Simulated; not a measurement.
# Mg2 (triplet): one geometry, many settings at distance Mg1–Mg2 = 2.766 Å

Aim: run Mg2 (triplet) at one geometry under a spread of methods and options, and see what each costs and gives.

The runs use an electronic-structure code, Gaussian basis; the settings change from run to run.

25 further runs of the same task are left out: 5 for a known fault of the program, 16 that didn't finish, 4 set aside as unsound or not needed.

## (1) The system

The geometry derives from a PBE0/def2-TZVP stationary point (not a proven minimum). One bond is set to the value named and the two fragments are kept rigid.

2 atoms, charge 0, spin multiplicity 3.

Atoms are counted from 1 here; the program's logs count them from 0.

Bond lengths: Mg1–Mg2 2.766 Å.

Geometry (Å):

```csv
atom,x (Å),y (Å),z (Å)
Mg1,0.0000,0.0000,0.0000
Mg2,0.0000,0.0000,2.7658
```

## (2) BCCD(T) on UHF/cc-pVTZ

Input file in.yaml:

```yaml
crystal:
  periodic: [false, false, false]
  atoms:
    - {symbol: Mg, position_ang: [0.000000, 0.000000, 0.000000]}
    - {symbol: Mg, position_ang: [0.000000, 0.000000, 2.765800]}
basis:
  gaussian: {orbitals: cc-pVTZ}
magnetization: {spin_polarized: true, initial_magnetization: 2}
correlation: {method: bccd_t, electrons: outside_noble_gas}
```

Run with:

```sh
> dft run in.yaml --threads 1 --pin off --events-out ev --progress --plain --max-ram 2393MiB
```

What it wrote, cut to the lines that bear on the results:

```text
Functional definition: HF
  name "HF"
  cite "Fock, Z. Phys. 61, 126 (1930) doi:10.1007/BF01340294"
  parent pbe
[...]
395 factors; integrals over basis functions are off by at most 5.1e-4 eV
[...]
mean field -10862.29621846 eV, -399.1820232997 hartree, gradient 4.8e-6 eV, S^2 2.140999; 22 other end points of the search recorded, 0 dependent functions left out
determinant -10862.29621846 eV, -399.1820232997 hartree, with singles and doubles -10863.65060948 eV, -399.2317962513 hartree
determinant -10862.23568994 eV, -399.1797989174 hartree, with singles and doubles -10863.60679763 eV, -399.2301861956 hartree
determinant -10862.19733880 eV, -399.1783895391 hartree, with singles and doubles -10863.69917189 eV, -399.2335808871 hartree
determinant -10860.46656537 eV, -399.1147847887 hartree, with singles and doubles -10862.02188722 eV, -399.1719418126 hartree
determinant -10859.84920659 eV, -399.0920972721 hartree, with singles and doubles -10861.69317207 eV, -399.1598617535 hartree
determinant -10859.56366136 eV, -399.0816036783 hartree, with singles and doubles -10861.83443449 eV, -399.1650530518 hartree
determinant -10859.56325040 eV, -399.0815885759 hartree, with singles and doubles -10861.83773930 eV, -399.1651745012 hartree
determinant -10859.39574425 eV, -399.0754328384 hartree, with singles and doubles -10861.60410374 eV, -399.1565885528 hartree
determinant -10859.14686854 eV, -399.0662868248 hartree, with singles and doubles -10860.81627905 eV, -399.1276365293 hartree
determinant -10859.08710685 eV, -399.0640906233 hartree, with singles and doubles -10860.52524305 eV, -399.1169411537 hartree
determinant -10858.81406739 eV, -399.0540566080 hartree, with singles and doubles -10860.29613868 eV, -399.1085217232 hartree
determinant -10862.29621846 eV, -399.1820232997 hartree, with singles and doubles -10863.65357422 eV, -399.2319052036 hartree
determinant -10862.23568994 eV, -399.1797989174 hartree, with singles and doubles -10863.55643632 eV, -399.2283354517 hartree
determinant -10862.19733880 eV, -399.1783895391 hartree, with singles and doubles -10863.66030468 eV, -399.2321525435 hartree
10 core orbitals not correlated: weight in the atoms' cores, before any rotation towards them, 1.000 or more for the frozen orbitals, at most 0.000 for the correlated occupied ones
reference -10862.19733880 eV, -399.1783895391 hartree; 3, 1 occupied and 55, 57 virtual orbitals, 395 factors
second order -0.98759204 eV of doubles, -0.00000000 eV of singles
cycle   1  -1.46676339 eV  change   -3.8e-3 eV  update   1.3e-2
[...]
cycle  11  -1.45699895 eV  change    5.1e-7 eV  update   2.4e-6
perturbative correction -0.08825736 eV, -0.0032433983 hartree
Total energy: -10863.74259511 eV, -399.2351766611 hartree
```

Wall time 12 s (1 thread of Arm Neoverse V1, shared host).

From the report: ⟨S²⟩ of the determinant 2.169 (pure triplet: 2.00); correlation -1.5453 eV; largest double amplitude 0.10.

## (3) CCSD(T) on ROHF/def2-SVPD

Input file in.yaml:

```yaml
crystal:
  periodic: [false, false, false]
  atoms:
    - {symbol: Mg, position_ang: [0.000000, 0.000000, 0.000000]}
    - {symbol: Mg, position_ang: [0.000000, 0.000000, 2.765800]}
basis:
  gaussian: {orbitals: def2-SVPD}
magnetization: {spin_polarized: false, initial_magnetization: 2}
correlation: {method: ccsd_t, electrons: outside_noble_gas}
```

Launched as before.

What it wrote, cut to the lines that bear on the results:

```text
Functional definition: HF
  name "HF"
  cite "Fock, Z. Phys. 61, 126 (1930) doi:10.1007/BF01340294"
  parent pbe
[...]
310 factors; integrals over basis functions are off by at most 6.9e-4 eV
[...]
mean field -10857.98902418 eV, -399.0237368294 hartree, gradient 8.9e-7 eV, S^2 2.000000; 15 other end points of the search recorded, 0 dependent functions left out
[...]
determinant -10857.98902418 eV, -399.0237368294 hartree, with singles and doubles -10859.13113804 eV, -399.0657087394 hartree
determinant -10857.67649936 eV, -399.0122517540 hartree, with singles and doubles -10859.26795984 eV, -399.0707368480 hartree
determinant -10855.87287306 eV, -398.9459697099 hartree, with singles and doubles -10857.59950107 eV, -399.0094221190 hartree
determinant -10855.61626218 eV, -398.9365394342 hartree, with singles and doubles -10857.29403374 eV, -398.9981964016 hartree
[...]
determinant -10854.88554152 eV, -398.9096859453 hartree, with singles and doubles -10856.29540070 eV, -398.9614973144 hartree
determinant -10854.71463815 eV, -398.9034053623 hartree, with singles and doubles -10856.34262263 eV, -398.9632326884 hartree
determinant -10857.98902418 eV, -399.0237368294 hartree, with singles and doubles -10859.13211067 eV, -399.0657444829 hartree
determinant -10857.67649936 eV, -399.0122517540 hartree, with singles and doubles -10859.26807273 eV, -399.0707409964 hartree
10 core orbitals not correlated: weight in the atoms' cores, before any rotation towards them, 1.000 or more for the frozen orbitals, at most 0.000 for the correlated occupied ones
reference -10857.67649936 eV, -399.0122517540 hartree; 3, 1 occupied and 29, 31 virtual orbitals, 310 factors
second order -1.09983581 eV of doubles, -0.08249334 eV of singles
cycle   1  -1.59157559 eV  change   -2.2e-6 eV  update   1.3e-6
perturbative correction -0.07585386 eV, -0.0027875780 hartree
Total energy: -10859.34392881 eV, -399.0735286562 hartree
```

Run time: 2.9 s. Hardware: 1 thread of Arm Neoverse V1, shared host.

From the report: correlation -1.6674 eV; T1 0.040; largest double amplitude 0.10.

## (4) NEVPT4(SD)(2,6)/STO-3G

Input file in.yaml:

```yaml
crystal:
  periodic: [false, false, false]
  atoms:
    - {symbol: Mg, position_ang: [0.000000, 0.000000, 0.000000]}
    - {symbol: Mg, position_ang: [0.000000, 0.000000, 2.765800]}
basis:
  gaussian: {orbitals: STO-3G, fitting: {mean_field: def2-universal-jkfit}}
magnetization: {spin_polarized: false, initial_magnetization: 2}
correlation: {method: fic_nevpt4_sd, electrons: outside_noble_gas, active_space: {window: {electrons: 2, orbitals: 6}}}
```

The command is unchanged.

What it wrote:

```text
Functional definition: HF
  name "HF"
  cite "Fock, Z. Phys. 61, 126 (1930) doi:10.1007/BF01340294"
  parent pbe
  exchange = exact_x
  correlation = 0
224 factors; integrals over basis functions are off by at most 6.5e-3 eV
mean field evaluation 1: about -10717.6882 eV, gradient 5.4e0 eV
mean field evaluation 2: about -10718.2949 eV, gradient 2.2e0 eV
mean field evaluation 4: about -10718.4138 eV, gradient 1.5e-1 eV
mean field evaluation 8: about -10718.4142 eV, gradient 1.7e-6 eV
mean field -10718.41423612 eV, -393.8944579751 hartree, gradient 1.7e-6 eV, S^2 2.000000; 0 other end points of the search recorded, 0 dependent functions left out
reference -10718.41423612 eV, -393.8944579751 hartree; 13, 11 occupied and 5, 7 virtual orbitals, 224 factors
state -10718.41443255 eV, -393.8944651938 hartree
state -10718.41443255 eV, -393.8944651938 hartree; corrected -10719.40868878 eV, -393.9310034364 hartree
WARN: 4 active orbitals are nearly empty or full. The corrections depend on them more than the energy does, and are more stable in an active space without them
Total energy: -10719.40868878 eV, -393.9310034364 hartree
```

It took 0.6 s on 1 thread of Arm Neoverse V1, shared host.

From the report: 6 determinants; active occupations 1.00, 1.00, 0.00, 0.00, 0.00, 0.00. The report marks this result as in doubt.

## (5) NEVPT4(SD)(4,5)/6-31G

Input file in.yaml:

```yaml
crystal:
  periodic: [false, false, false]
  atoms:
    - {symbol: Mg, position_ang: [0.000000, 0.000000, 0.000000]}
    - {symbol: Mg, position_ang: [0.000000, 0.000000, 2.765800]}
basis:
  gaussian: {orbitals: 6-31G}
magnetization: {spin_polarized: false, initial_magnetization: 2}
correlation: {method: fic_nevpt4_sd, electrons: outside_noble_gas, active_space: {window: {electrons: 4, orbitals: 5}, states: [{multiplicity: 3, weights: [0.5, 1, 1]}], root: 2}}
scf: {lower_state_search: full}
```

Launched as before.

What it wrote, cut to the lines that bear on the results:

```text
Functional definition: HF
  name "HF"
  cite "Fock, Z. Phys. 61, 126 (1930) doi:10.1007/BF01340294"
  parent pbe
[...]
489 factors; integrals over basis functions are off by at most 8.8e-8 eV
[...]
mean field -10861.15057287 eV, -399.1399216006 hartree, gradient 7.5e-7 eV, S^2 2.000000; 8 other end points of the search recorded, 0 dependent functions left out
reference -10861.15057287 eV, -399.1399216006 hartree; 13, 11 occupied and 13, 15 virtual orbitals, 489 factors
state -10861.33858489 eV, -399.1468309151 hartree
state -10861.33858489 eV, -399.1468309150 hartree
state -10861.30417969 eV, -399.1455665473 hartree
state -10861.33858489 eV, -399.1468309151 hartree; corrected -10862.10298687 eV, -399.1749221696 hartree
state -10861.33858489 eV, -399.1468309150 hartree; corrected -10862.10298687 eV, -399.1749221696 hartree
state -10861.30417969 eV, -399.1455665473 hartree; corrected -10861.94300325 eV, -399.1690428800 hartree
an earlier search ended where averaged states of different weights were degenerate, so these states were given the mean of their weights and the orbitals were optimised with it
Total energy: -10861.94300325 eV, -399.1690428800 hartree
```

Run time: 1.1 s. Hardware: 1 thread of Arm Neoverse V1, shared host.

From the report: 12 determinants; active occupations (of the averaged states) 1.92, 1.00, 0.45, 0.31, 0.31.

## (6) NEVPT2(6,6)/pcseg-2

Input file in.yaml:

```yaml
crystal:
  periodic: [false, false, false]
  atoms:
    - {symbol: Mg, position_ang: [0.000000, 0.000000, 0.000000]}
    - {symbol: Mg, position_ang: [0.000000, 0.000000, 2.765800]}
basis:
  gaussian: {orbitals: pcseg-2}
magnetization: {spin_polarized: false, initial_magnetization: 2}
correlation: {method: sc_nevpt2, electrons: all, active_space: {window: {electrons: 6, orbitals: 6}}}
accuracy: high
scf: {lower_state_search: off}
```

Same command.

What it wrote, cut to the lines that bear on the results:

```text
Functional definition: HF
  name "HF"
  cite "Fock, Z. Phys. 61, 126 (1930) doi:10.1007/BF01340294"
  parent pbe
[...]
607 factors; integrals over basis functions are off by at most 3.7e-9 eV
[...]
mean field -10861.31699842 eV, -399.1460376269 hartree, gradient 1.3e-8 eV, S^2 2.000000; 0 other end points of the search recorded, 0 dependent functions left out
reference -10861.31699842 eV, -399.1460376269 hartree; 13, 11 occupied and 25, 27 virtual orbitals, 607 factors
state -10862.17278819 eV, -399.1774873208 hartree
state -10862.17278819 eV, -399.1774873208 hartree; corrected -10863.52756353 eV, -399.2272743964 hartree
WARN: 1 active orbitals are nearly empty or full. The corrections depend on them more than the energy does, and are more stable in an active space without them
Total energy: -10863.52756353 eV, -399.2272743964 hartree
Checks for a lower state left out: stability, starts, cluster_reference, orbital_swaps, neighbouring_geometries, increment
```

Run time: 1.9 s. Hardware: 1 thread of Arm Neoverse V1, shared host.

From the report: 96 determinants; active occupations 2.00, 1.89, 1.01, 0.98, 0.07, 0.05. The report marks this result as in doubt.

## (7) MP2 on ROHF/6-31++G**

Input file in.yaml:

```yaml
crystal:
  periodic: [false, false, false]
  atoms:
    - {symbol: Mg, position_ang: [0.000000, 0.000000, 0.000000]}
    - {symbol: Mg, position_ang: [0.000000, 0.000000, 2.765800]}
basis:
  gaussian: {orbitals: "6-31++G**"}
magnetization: {spin_polarized: false, initial_magnetization: 2}
correlation: {method: mp2, electrons: all}
```

Launched as before.

What it wrote, cut to the lines that bear on the results:

```text
Functional definition: HF
  name "HF"
  cite "Fock, Z. Phys. 61, 126 (1930) doi:10.1007/BF01340294"
  parent pbe
[...]
352 factors; integrals over basis functions are off by at most 7.8e-4 eV
[...]
mean field -10861.24231819 eV, -399.1432931789 hartree, gradient 4.5e-7 eV, S^2 2.000000; 7 other end points of the search recorded, 0 dependent functions left out
[...]
reference -10861.24231819 eV, -399.1432931789 hartree; 13, 11 occupied and 33, 35 virtual orbitals, 352 factors
second order -1.22372119 eV of doubles, -0.01621963 eV of singles
Total energy: -10862.48225900 eV, -399.1888601634 hartree
```

It took 1.3 s on 1 thread of Arm Neoverse V1, shared host.

## (8) BCCD(T) on ROHF/cc-pVDZ

Edit in.yaml of step 7 so:

```diff
@@ -6,4 +6,4 @@
 basis:
-  gaussian: {orbitals: "6-31++G**"}
+  gaussian: {orbitals: cc-pVDZ}
 magnetization: {spin_polarized: false, initial_magnetization: 2}
-correlation: {method: mp2, electrons: all}
+correlation: {method: bccd_t, electrons: outside_noble_gas}
```

Same command.

What it wrote, cut to the lines that bear on the results:

```text
Functional definition: HF
  name "HF"
  cite "Fock, Z. Phys. 61, 126 (1930) doi:10.1007/BF01340294"
  parent pbe
[...]
328 factors; integrals over basis functions are off by at most 9.9e-4 eV
[...]
mean field -10861.90881601 eV, -399.1677865222 hartree, gradient 1.3e-6 eV, S^2 2.000000; 14 other end points of the search recorded, 0 dependent functions left out
[...]
determinant -10861.90881601 eV, -399.1677865222 hartree, with singles and doubles -10863.12728200 eV, -399.2125643213 hartree
determinant -10861.61288355 eV, -399.1569112047 hartree, with singles and doubles -10863.21285025 eV, -399.2157088967 hartree
determinant -10859.77809562 eV, -399.0894839920 hartree, with singles and doubles -10861.56567394 eV, -399.1551762836 hartree
determinant -10859.47405566 eV, -399.0783107297 hartree, with singles and doubles -10861.14159088 eV, -399.1395915185 hartree
[...]
determinant -10858.73713605 eV, -399.0512294334 hartree, with singles and doubles -10860.36224928 eV, -399.1109512430 hartree
determinant -10861.90881601 eV, -399.1677865222 hartree, with singles and doubles -10863.12797702 eV, -399.2125898627 hartree
determinant -10861.61288355 eV, -399.1569112047 hartree, with singles and doubles -10863.21286026 eV, -399.2157092645 hartree
10 core orbitals not correlated: weight in the atoms' cores, before any rotation towards them, 1.000 or more for the frozen orbitals, at most 0.000 for the correlated occupied ones
reference -10861.61288355 eV, -399.1569112047 hartree; 3, 1 occupied and 23, 25 virtual orbitals, 328 factors
second order -1.12783266 eV of doubles, -0.07744217 eV of singles
cycle   1  -1.60661028 eV  change   -6.6e-3 eV  update   5.7e-3
[...]
cycle  10  -1.60358182 eV  change   -3.8e-7 eV  update   1.7e-6
perturbative correction -0.06790184 eV, -0.0024953466 hartree
Total energy: -10863.28436720 eV, -399.2183370961 hartree
```

It took 2.2 s on 1 thread of Arm Neoverse V1, shared host.

From the report: correlation -1.6715 eV; largest double amplitude 0.10.

## (9) BCCD(T) on UHF/6-31G*

Input file in.yaml:

```yaml
crystal:
  periodic: [false, false, false]
  atoms:
    - {symbol: Mg, position_ang: [0.000000, 0.000000, 0.000000]}
    - {symbol: Mg, position_ang: [0.000000, 0.000000, 2.765800]}
basis:
  gaussian: {orbitals: "6-31G*", point_charges: [{charge: 0.50, position_ang: [3.536, -0.378, -0.414]}]}
magnetization: {spin_polarized: true, initial_magnetization: 2}
correlation: {method: bccd_t, electrons: all, diis_vectors: 1}
```

The command is unchanged.

What it wrote, cut to the lines that bear on the results:

```text
Functional definition: HF
  name "HF"
  cite "Fock, Z. Phys. 61, 126 (1930) doi:10.1007/BF01340294"
  parent pbe
[...]
274 factors; integrals over basis functions are off by at most 8.2e-4 eV
[...]
mean field -10861.67772981 eV, -399.1592942608 hartree, gradient 2.2e-6 eV, S^2 2.143216; 18 other end points of the search recorded, 0 dependent functions left out
determinant -10861.67772981 eV, -399.1592942608 hartree, with singles and doubles -10863.33129258 eV, -399.2200615720 hartree
determinant -10861.24750111 eV, -399.1434836478 hartree, with singles and doubles -10862.83589496 eV, -399.2018560450 hartree
determinant -10861.23251912 eV, -399.1429330699 hartree, with singles and doubles -10862.97446120 eV, -399.2069482605 hartree
determinant -10859.70190691 eV, -399.0866841087 hartree, with singles and doubles -10861.51397118 eV, -399.1532762424 hartree
[...]
determinant -10858.91617324 eV, -399.0578089289 hartree, with singles and doubles -10861.28137693 eV, -399.1447285613 hartree
determinant -10858.78600438 eV, -399.0530253115 hartree, with singles and doubles -10861.00704753 eV, -399.1346471416 hartree
determinant -10861.67772981 eV, -399.1592942608 hartree, with singles and doubles -10863.33505268 eV, -399.2201997531 hartree
determinant -10861.24750111 eV, -399.1434836478 hartree, with singles and doubles -10862.83649304 eV, -399.2018780242 hartree
determinant -10861.23251912 eV, -399.1429330699 hartree, with singles and doubles -10862.97560509 eV, -399.2069902978 hartree
reference -10861.67772981 eV, -399.1592942608 hartree; 13, 11 occupied and 25, 27 virtual orbitals, 274 factors
second order -1.16540673 eV of doubles, -0.00000000 eV of singles
cycle   1  -1.66553031 eV  change   -8.2e-3 eV  update   1.7e-2
[...]
cycle  22  -1.65104086 eV  change   -4.1e-7 eV  update   2.6e-5
perturbative correction -0.07572643 eV, -0.0027828949 hartree
Total energy: -10863.40449709 eV, -399.2227517880 hartree
```

Wall time 17 s (1 thread of Arm Neoverse V1, shared host).

From the report: ⟨S²⟩ of the determinant 2.143 (pure triplet: 2.00); correlation -1.7268 eV; largest double amplitude 0.10.

## (10) CISD/6-31G

Input file in.yaml:

```yaml
crystal:
  periodic: [false, false, false]
  atoms:
    - {symbol: Mg, position_ang: [0.000000, 0.000000, 0.000000]}
    - {symbol: Mg, position_ang: [0.000000, 0.000000, 2.765800]}
basis:
  gaussian: {orbitals: 6-31G, point_charges: [{charge: 0.50, position_ang: [3.133, 0.765, 0.476]}]}
magnetization: {spin_polarized: false, initial_magnetization: 2}
correlation: {active_space: {ras: {orbitals: [1, 2, 13], electrons: 4, max_holes: 2, max_particles: 2}, fixed_orbitals: true}}
output: {forces: true}
```

Launched as before.

What it wrote, cut to the lines that bear on the results:

```text
Functional definition: HF
  name "HF"
  cite "Fock, Z. Phys. 61, 126 (1930) doi:10.1007/BF01340294"
  parent pbe
[...]
264 factors; integrals over basis functions are off by at most 9.1e-5 eV
[...]
mean field -10861.40405351 eV, -399.1492368425 hartree, gradient 6.0e-6 eV, S^2 2.000000; 18 other end points of the search recorded, 0 dependent functions left out
reference -10861.40405351 eV, -399.1492368425 hartree; 13, 11 occupied and 13, 15 virtual orbitals, 264 factors
state -10862.57928806 eV, -399.1924259156 hartree
[...]
Total energy: -10862.57928806 eV, -399.1924259156 hartree
Atom 0 at     0.000000     0.000000     0.000000 Å, force     0.198046     0.048358    -0.356129 eV/Å
Atom 1 at     0.000000     0.000000     2.765800 Å, force     0.090178     0.022019     0.320310 eV/Å
Dipole moment:    -0.436837    -0.106665     0.493161 e Å
```

Wall time 0.78 s (1 thread of Arm Neoverse V1, shared host).

From the report: 2,232 determinants.

## (11) All runs side by side

 † marks a result that the program doubts.

```csv
level,correlated,functions,energy (eV),time
BCCD(T) on UHF/cc-pVTZ,outside noble gas,68,-10863.7426,12 s
CCSD(T) on ROHF/def2-SVPD,outside noble gas,42,-10859.3439,2.9 s
"NEVPT4(SD)(2,6)/STO-3G †",outside noble gas,18,-10719.4087,0.6 s
"NEVPT4(SD)(4,5)/6-31G (excited root 2 of an average)",outside noble gas,26,-10861.9430,1.1 s
"NEVPT2(6,6)/pcseg-2 †",all,38,-10863.5276,1.9 s
MP2 on ROHF/6-31++G**,all,46,-10862.4823,1.3 s
BCCD(T) on ROHF/cc-pVDZ,outside noble gas,36,-10863.2844,2.2 s
BCCD(T) on UHF/6-31G* (beside a point charge),all,38,-10863.4045,17 s
CISD/6-31G (beside a point charge),outside noble gas,26,-10862.5793,0.78 s
```

## (12) What came out

| quantity | value |
| --- | --- |
| runs | 9 |
| quickest | NEVPT4(SD)(2,6)/STO-3G †, 0.6 s |
| slowest | BCCD(T) on UHF/6-31G* (beside a point charge), 17 s |

What this shows: Total energies in different bases, with other cores or another treatment of relativity can't be set against each other. BCCD(T) on UHF/6-31G* (beside a point charge) took 28 times as long as NEVPT4(SD)(2,6)/STO-3G †; the jobs differ in more than the method.
